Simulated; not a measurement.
**HSCl (triplet): correlated methods under varied settings at distance Cl1–H2 along a hydrogen transfer = 1.189 Å**

What do other methods and options give for HSCl (triplet) at this geometry, and how long do they take?

The runs use an electronic-structure code, Gaussian basis; the settings change from run to run.

10 further runs of the same task are left out: 1 for a mislabelled method, 9 that didn't finish.

### Step 1. What is computed

The geometry derives from fragments relaxed apart (PBE0/def2-TZVP) and kept rigid, so it is no stationary point. A hydrogen atom is moved between rigid fragments.

3 atoms, charge 0, spin multiplicity 3.

Atoms are counted from 1 here; the program's logs count them from 0.

Bond lengths: Cl1–H2 1.189 Å.

### Step 2. BCCD(T) on ROHF/cc-pVDZ

in.yaml reads:

```yaml
crystal:
  periodic: [false, false, false]
  atoms:
    - {symbol: Cl, position_ang: [0.000000, 0.000000, -1.536333]}
    - {symbol: H, position_ang: [0.000000, 0.000000, -0.347333]}
    - {symbol: S, position_ang: [0.000000, 0.000000, 1.883667]}
basis:
  gaussian: {orbitals: cc-pVDZ}
magnetization: {spin_polarized: false, initial_magnetization: 2}
correlation: {method: bccd_t, electrons: valence}
scf: {lower_state_search: light}
```

On the command line:

```sh
$ dft run in.yaml --threads 1 --pin off --events-out ev --progress --plain --max-ram 2393MiB
```

What it wrote:

```text
Functional definition: HF
  name "HF"
  cite "Fock, Z. Phys. 61, 126 (1930) doi:10.1007/BF01340294"
  parent pbe
  exchange = exact_x
  correlation = 0
432 factors; integrals over basis functions are off by at most 9.7e-4 eV
mean field evaluation 1: about -23335.0406 eV, gradient 1.2e1 eV
mean field evaluation 2: about -23335.0418 eV, gradient 1.2e1 eV
mean field evaluation 4: about -23335.7131 eV, gradient 1.0e0 eV
mean field evaluation 8: about -23335.7219 eV, gradient 9.0e-4 eV
mean field evaluation 16: about -23335.7164 eV, gradient 1.9e-1 eV
mean field evaluation 32: about -23335.7160 eV, gradient 1.2e0 eV
mean field evaluation 64: about -23335.5645 eV, gradient 1.5e0 eV
mean field evaluation 96: about -23335.5796 eV, gradient 4.5e-4 eV
mean field evaluation 128: about -23330.2420 eV, gradient 2.2e-3 eV
mean field -23335.72186593 eV, -857.5719610526 hartree, gradient 6.5e-7 eV, S^2 2.000000; 7 other end points of the search recorded, 0 dependent functions left out
mean field evaluation 160: about -23335.7772 eV, gradient 2.1e-1 eV
determinant -23335.72186593 eV, -857.5719610526 hartree, with singles and doubles -23343.09571759 eV, -857.8429451028 hartree
determinant -23335.57959534 eV, -857.5667327048 hartree, with singles and doubles -23342.95815775 eV, -857.8378898720 hartree
determinant -23335.72186593 eV, -857.5719610526 hartree, with singles and doubles -23343.09565763 eV, -857.8429428993 hartree
determinant -23335.57959534 eV, -857.5667327048 hartree, with singles and doubles -23342.95809268 eV, -857.8378874806 hartree
mean field evaluation 192: about -23335.7029 eV, gradient 2.4e0 eV
10 core orbitals not correlated: weight in the atoms' cores, before any rotation towards them, 1.000 or more for the frozen orbitals, at most 0.000 for the correlated occupied ones
reference -23335.72186593 eV, -857.5719610526 hartree; 8, 6 occupied and 23, 25 virtual orbitals, 432 factors
second order -6.39429318 eV of doubles, -0.07980311 eV of singles
cycle   1  -7.37509599 eV  change   -1.3e-3 eV  update   1.2e-3
cycle   2  -7.37455745 eV  change    5.4e-4 eV  update   3.0e-4
cycle   3  -7.37433599 eV  change    2.2e-4 eV  update   1.2e-4
cycle   4  -7.37430960 eV  change    2.6e-5 eV  update   3.3e-5
cycle   5  -7.37430978 eV  change   -1.8e-7 eV  update   1.3e-5
perturbative correction -0.10501203 eV, -0.0038591211 hartree
Total energy: -23343.20118774 eV, -857.8468210595 hartree
```

Wall time 3.5 s (1 thread of Intel Xeon Platinum 8375C at 2.90GHz, shared host).

From the report: correlation -7.4793 eV; largest double amplitude 0.05.

### Step 3. CCSD/STO-3G

in.yaml reads:

```yaml
crystal:
  periodic: [false, false, false]
  atoms:
    - {symbol: Cl, position_ang: [0.000000, 0.000000, -1.536333]}
    - {symbol: H, position_ang: [0.000000, 0.000000, -0.347333]}
    - {symbol: S, position_ang: [0.000000, 0.000000, 1.883667]}
basis:
  gaussian: {orbitals: STO-3G, point_charges: [{charge: 0.50, position_ang: [3.984, -0.405, -0.581]}]}
magnetization: {spin_polarized: false, initial_magnetization: 2}
hamiltonian: {xc: {name: B3LYP}}
correlation: {method: ccsd, electrons: outside_noble_gas, diis_vectors: 2}
scf: {omitted_lower_state_checks: [cluster_reference]}
output: {forces: true}
```

Same command.

What it wrote:

```text
Functional definition: B3LYP
  name "B3LYP"
  cite "Stephens, Devlin, Chabalowski & Frisch, J. Phys. Chem. 98, 11623 (1994) doi:10.1021/j100096a001"
  cite "Becke, Phys. Rev. A 38, 3098 (1988) doi:10.1103/PhysRevA.38.3098"
  cite "Lee, Yang & Parr, Phys. Rev. B 37, 785 (1988) doi:10.1103/PhysRevB.37.785"
  cite "Vosko, Wilk & Nusair, Can. J. Phys. 58, 1200 (1980) doi:10.1139/p80-159"
  parameter a0 = 0.2
  parameter ax = 0.72
  parameter ac = 0.81
  exchange = (1 - a0 - ax)*slater_x + ax*b88_x + a0*exact_x
  correlation = (1 - ac)*vwn_rpa_c + ac*lyp_c
these checks for a lower state are left out or cut short: cluster_reference
195 factors; integrals over basis functions are off by at most 1.1e-5 eV
mean field evaluation 1: about -23113.8627 eV, gradient 8.3e0 eV
mean field evaluation 2: about -23113.8616 eV, gradient 8.3e0 eV
mean field evaluation 4: about -23114.1900 eV, gradient 5.4e-2 eV
mean field evaluation 8: about -23114.1902 eV, gradient 2.3e-3 eV
mean field evaluation 16: about -23114.0373 eV, gradient 5.9e-1 eV
mean field -23114.19025100 eV, -849.4308243635 hartree, gradient 1.3e-6 eV, S^2 2.000000; 4 other end points of the search recorded, 0 dependent functions left out
10 core orbitals not correlated: weight in the atoms' cores, before any rotation towards them, 1.000 or more for the frozen orbitals, at most 0.000 for the correlated occupied ones
reference -23082.24270511 eV, -848.2567737066 hartree; 8, 6 occupied and 1, 3 virtual orbitals, 195 factors
second order -0.30165857 eV of doubles, -0.05688380 eV of singles
cycle   1  -0.43989727 eV  change   -8.2e-2 eV  update   2.4e-2
cycle   2  -0.48488750 eV  change   -4.5e-2 eV  update   9.1e-3
cycle   3  -0.48659054 eV  change   -1.7e-3 eV  update   1.4e-3
cycle   4  -0.48674246 eV  change   -1.5e-4 eV  update   4.9e-4
cycle   5  -0.48671405 eV  change    2.8e-5 eV  update   2.7e-4
cycle   6  -0.48664623 eV  change    6.8e-5 eV  update   1.6e-4
cycle   7  -0.48659253 eV  change    5.4e-5 eV  update   1.4e-4
cycle   8  -0.48659221 eV  change    3.2e-7 eV  update   1.3e-4
cycle   9  -0.48657705 eV  change    1.5e-5 eV  update   1.3e-4
cycle  10  -0.48658862 eV  change   -1.2e-5 eV  update   1.1e-4
cycle  11  -0.48660142 eV  change   -1.3e-5 eV  update   6.6e-5
cycle  12  -0.48662036 eV  change   -1.9e-5 eV  update   3.6e-5
cycle  13  -0.48661503 eV  change    5.3e-6 eV  update   1.2e-5
cycle  14  -0.48661498 eV  change    4.7e-8 eV  update   5.7e-6
cycle  15  -0.48661372 eV  change    1.3e-6 eV  update   4.2e-6
cycle  16  -0.48661331 eV  change    4.0e-7 eV  update   3.8e-6
cycle  17  -0.48661265 eV  change    6.6e-7 eV  update   3.4e-6
cycle  18  -0.48661279 eV  change   -1.4e-7 eV  update   2.8e-6
cycle  19  -0.48661250 eV  change    2.9e-7 eV  update   2.1e-6
cycle  20  -0.48661261 eV  change   -1.0e-7 eV  update   1.5e-6
cycle  21  -0.48661254 eV  change    6.3e-8 eV  update   8.4e-7
cycle  22  -0.48661262 eV  change   -7.7e-8 eV  update   3.2e-7
cycle  23  -0.48661257 eV  change    4.9e-8 eV  update   1.6e-7
cycle  24  -0.48661258 eV  change   -9.3e-9 eV  update   1.2e-7
the calculation of the forces begins
Total energy: -23082.72931769 eV, -848.2746563891 hartree
Atom 0 at     0.000000     0.000000    -1.536333 Å, force     0.140579    -0.014291    -8.379224 eV/Å
Atom 1 at     0.000000     0.000000    -0.347333 Å, force    -0.107191     0.010897     8.468839 eV/Å
Atom 2 at     0.000000     0.000000     1.883667 Å, force    -0.029770     0.003026    -0.031202 eV/Å
Dipole moment:    -0.011263     0.001145     0.510723 e Å
Checks for a lower state left out: cluster_reference
```

Wall time 1.2 s (1 thread of Intel Xeon Platinum 8375C at 2.90GHz, shared host).

From the report: correlation -0.4866 eV; T1 0.012; largest double amplitude 0.08. The orbitals are Kohn-Sham ones, so correlation energy and T1 don't compare with those on Hartree-Fock orbitals.

### Step 4. BCCD(T)/def2-SVP

in.yaml reads:

```yaml
crystal:
  periodic: [false, false, false]
  atoms:
    - {symbol: Cl, position_ang: [0.000000, 0.000000, -1.536333]}
    - {symbol: H, position_ang: [0.000000, 0.000000, -0.347333]}
    - {symbol: S, position_ang: [0.000000, 0.000000, 1.883667]}
basis:
  gaussian: {orbitals: def2-SVP}
magnetization: {spin_polarized: false, initial_magnetization: 2}
hamiltonian: {xc: {name: PBE0}}
correlation: {method: bccd_t, electrons: outside_noble_gas}
accuracy: high
output: {forces: true}
```

Launched as before.

What it wrote:

```text
Functional definition: PBE0
  name "PBE0"
  cite "Adamo & Barone, J. Chem. Phys. 110, 6158 (1999) doi:10.1063/1.478522"
  cite "Perdew, Burke & Ernzerhof, Phys. Rev. Lett. 77, 3865 (1996) doi:10.1103/PhysRevLett.77.3865"
  parent pbe
  parameter a = 0.25
  parameter kappa = 0.804
  parameter beta = 0.06672455060314922
  exchange = (1 - a)*pbe_x(kappa = kappa, mu = beta*pi^2/3) + a*exact_x
  correlation = pbe_c(beta = beta)
659 factors; integrals over basis functions are off by at most 8.8e-9 eV
mean field evaluation 1: about -23356.1671 eV, gradient 9.6e0 eV
mean field evaluation 2: about -23356.2150 eV, gradient 9.5e0 eV
mean field evaluation 4: about -23356.3164 eV, gradient 6.1e0 eV
mean field evaluation 8: about -23356.4762 eV, gradient 1.3e-1 eV
mean field evaluation 16: about -23356.4769 eV, gradient 5.2e-4 eV
mean field evaluation 32: about -23356.3883 eV, gradient 1.9e0 eV
mean field -23356.47689150 eV, -858.3346941741 hartree, gradient 8.1e-8 eV, S^2 2.000000; 4 other end points of the search recorded, 0 dependent functions left out
mean field evaluation 64: about -23328.2222 eV, gradient 5.6e-2 eV
10 core orbitals not correlated: weight in the atoms' cores, before any rotation towards them, 1.000 or more for the frozen orbitals, at most 0.000 for the correlated occupied ones
reference -23327.93402169 eV, -857.2857630554 hartree; 8, 6 occupied and 23, 25 virtual orbitals, 659 factors
second order -6.40043142 eV of doubles, -0.15559440 eV of singles
cycle   1  -7.21361096 eV  change   -6.6e-1 eV  update   4.7e-2
cycle   2  -7.36818683 eV  change   -1.5e-1 eV  update   1.4e-2
cycle   3  -7.39031851 eV  change   -2.2e-2 eV  update   3.9e-3
cycle   4  -7.39191864 eV  change   -1.6e-3 eV  update   2.0e-3
cycle   5  -7.39157450 eV  change    3.4e-4 eV  update   8.0e-4
cycle   6  -7.39138665 eV  change    1.9e-4 eV  update   3.9e-4
cycle   7  -7.39139872 eV  change   -1.2e-5 eV  update   1.3e-4
cycle   8  -7.39141245 eV  change   -1.4e-5 eV  update   3.4e-5
cycle   9  -7.39141303 eV  change   -5.8e-7 eV  update   1.1e-5
cycle  10  -7.39141269 eV  change    3.4e-7 eV  update   3.2e-6
cycle  11  -7.39141294 eV  change   -2.4e-7 eV  update   1.2e-6
cycle  12  -7.39141296 eV  change   -1.9e-8 eV  update   4.7e-7
cycle  13  -7.39141283 eV  change    1.3e-7 eV  update   1.5e-7
cycle  14  -7.39141280 eV  change    3.4e-8 eV  update   4.9e-8
cycle  15  -7.39141276 eV  change    3.7e-8 eV  update   2.0e-8
cycle  16  -7.39141276 eV  change  -4.8e-10 eV  update   1.2e-8
cycle  17  -7.39141267 eV  change    8.6e-8 eV  update   5.6e-8
cycle  18  -7.39141266 eV  change    1.1e-8 eV  update   1.6e-8
cycle  19  -7.39141266 eV  change    4.6e-9 eV  update   3.3e-9
cycle  20  -7.39141266 eV  change    1.5e-9 eV  update   1.0e-9
perturbative correction -0.10104046 eV, -0.0037131684 hartree
the calculation of the forces begins
mean field evaluation 96: about -23356.4769 eV, gradient 8.1e-8 eV
Total energy: -23335.42647480 eV, -857.5611056289 hartree
Atom 0 at     0.000000     0.000000    -1.536333 Å, force    -0.000000    -0.000000    -4.554870 eV/Å
Atom 1 at     0.000000     0.000000    -0.347333 Å, force     0.000000    -0.000000     3.941140 eV/Å
Atom 2 at     0.000000     0.000000     1.883667 Å, force    -0.000000     0.000000     0.613730 eV/Å
Dipole moment:     0.000000    -0.000000     0.428557 e Å
```

Run time: 13 s. Hardware: 1 thread of Intel Xeon Platinum 8375C at 2.90GHz, shared host.

From the report: correlation -7.4925 eV; largest double amplitude 0.05.

### Step 5. CCSD(T) on ROHF/def2-SVPD

in.yaml reads:

```yaml
crystal:
  periodic: [false, false, false]
  atoms:
    - {symbol: Cl, position_ang: [0.000000, 0.000000, -1.536333]}
    - {symbol: H, position_ang: [0.000000, 0.000000, -0.347333]}
    - {symbol: S, position_ang: [0.000000, 0.000000, 1.883667]}
basis:
  gaussian: {orbitals: def2-SVPD}
magnetization: {spin_polarized: false, initial_magnetization: 2}
hamiltonian: {pseudopotentials: {relativity: none}}
correlation: {method: ccsd_t, electrons: valence, diis_vectors: 4}
output: {forces: true}
```

Same command.

What it wrote:

```text
Functional definition: HF
  name "HF"
  cite "Fock, Z. Phys. 61, 126 (1930) doi:10.1007/BF01340294"
  parent pbe
  exchange = exact_x
  correlation = 0
573 factors; integrals over basis functions are off by at most 4.6e-4 eV
mean field evaluation 1: about -23327.7116 eV, gradient 1.2e1 eV
mean field evaluation 2: about -23327.7159 eV, gradient 1.2e1 eV
mean field evaluation 4: about -23328.4631 eV, gradient 1.1e0 eV
mean field evaluation 8: about -23328.4715 eV, gradient 2.5e-1 eV
mean field evaluation 16: about -23328.4632 eV, gradient 1.1e0 eV
mean field evaluation 32: about -23328.3979 eV, gradient 7.3e-1 eV
mean field evaluation 64: about -23327.5403 eV, gradient 1.2e1 eV
mean field evaluation 96: about -23322.3645 eV, gradient 1.2e0 eV
mean field evaluation 128: about -23328.3274 eV, gradient 7.8e-2 eV
mean field evaluation 160: about -23328.3275 eV, gradient 1.3e-2 eV
mean field evaluation 192: about -23323.1584 eV, gradient 3.7e-4 eV
mean field -23328.47200621 eV, -857.3055336220 hartree, gradient 2.5e-6 eV, S^2 2.000000; 9 other end points of the search recorded, 0 dependent functions left out
mean field evaluation 224: about -23328.5353 eV, gradient 2.3e-1 eV
mean field evaluation 256: about -23328.4442 eV, gradient 5.3e-1 eV
determinant -23328.47200621 eV, -857.3055336220 hartree, with singles and doubles -23336.41430552 eV, -857.5974077380 hartree
determinant -23328.32748172 eV, -857.3002224451 hartree, with singles and doubles -23336.27792810 eV, -857.5923959603 hartree
determinant -23328.47200621 eV, -857.3055336220 hartree, with singles and doubles -23336.42762331 eV, -857.5978971578 hartree
determinant -23328.32748172 eV, -857.3002224451 hartree, with singles and doubles -23336.28846340 eV, -857.5927831257 hartree
10 core orbitals not correlated: weight in the atoms' cores, before any rotation towards them, 1.000 or more for the frozen orbitals, at most 0.000 for the correlated occupied ones
reference -23328.47200621 eV, -857.3055336220 hartree; 8, 6 occupied and 44, 46 virtual orbitals, 573 factors
second order -6.94461302 eV of doubles, -0.08432157 eV of singles
cycle   1  -7.95561755 eV  change   -4.5e-7 eV  update   1.9e-6
cycle   2  -7.95561768 eV  change   -1.4e-7 eV  update   1.2e-6
cycle   3  -7.95561779 eV  change   -1.1e-7 eV  update   5.7e-7
cycle   4  -7.95561774 eV  change    5.8e-8 eV  update   1.3e-7
cycle   5  -7.95561773 eV  change    1.0e-8 eV  update   5.6e-8
perturbative correction -0.17099114 eV, -0.0062838084 hartree
the calculation of the forces begins
Total energy: -23336.59861508 eV, -857.6041809894 hartree
Atom 0 at     0.000000     0.000000    -1.536333 Å, force    -0.000000     0.000000    -4.762665 eV/Å
Atom 1 at     0.000000     0.000000    -0.347333 Å, force    -0.000000     0.000000     4.240252 eV/Å
Atom 2 at     0.000000     0.000000     1.883667 Å, force    -0.000000    -0.000000     0.522413 eV/Å
Dipole moment:    -0.000000     0.000000     0.368278 e Å
```

It took 17 s on 1 thread of Intel Xeon Platinum 8375C at 2.90GHz, shared host; peak memory 0.28 GiB.

From the report: correlation -8.1266 eV; T1 0.012; largest double amplitude 0.04.

### Step 6. All runs side by side

Where basis and cores are those of an earlier UCCSDT(Q)/cc-pVDZ run (-23343.2254 eV), and the state is the same kind, the miss against it is given.

```csv
level,correlated,functions,energy (eV),from UCCSDT(Q) (meV),time
BCCD(T) on ROHF/cc-pVDZ,valence,41,-23343.2012,24.2,3.5 s
"CCSD/STO-3G (beside a point charge, on B3LYP orbitals)",outside noble gas,19,-23082.7293,,1.2 s
BCCD(T)/def2-SVP (on PBE0 orbitals),outside noble gas,41,-23335.4265,,13 s
CCSD(T) on ROHF/def2-SVPD,valence,62,-23336.5986,,17 s
```

### Step 7. Outcome

| quantity | value |
| --- | --- |
| runs | 4 |
| quickest | CCSD/STO-3G (beside a point charge, on B3LYP orbitals), 1.2 s |
| slowest | CCSD(T) on ROHF/def2-SVPD, 17 s |

Total energies in different bases, with other cores or another treatment of relativity can't be set against each other. CCSD(T) on ROHF/def2-SVPD took 14 times as long as CCSD/STO-3G (beside a point charge, on B3LYP orbitals); the jobs differ in more than the method.
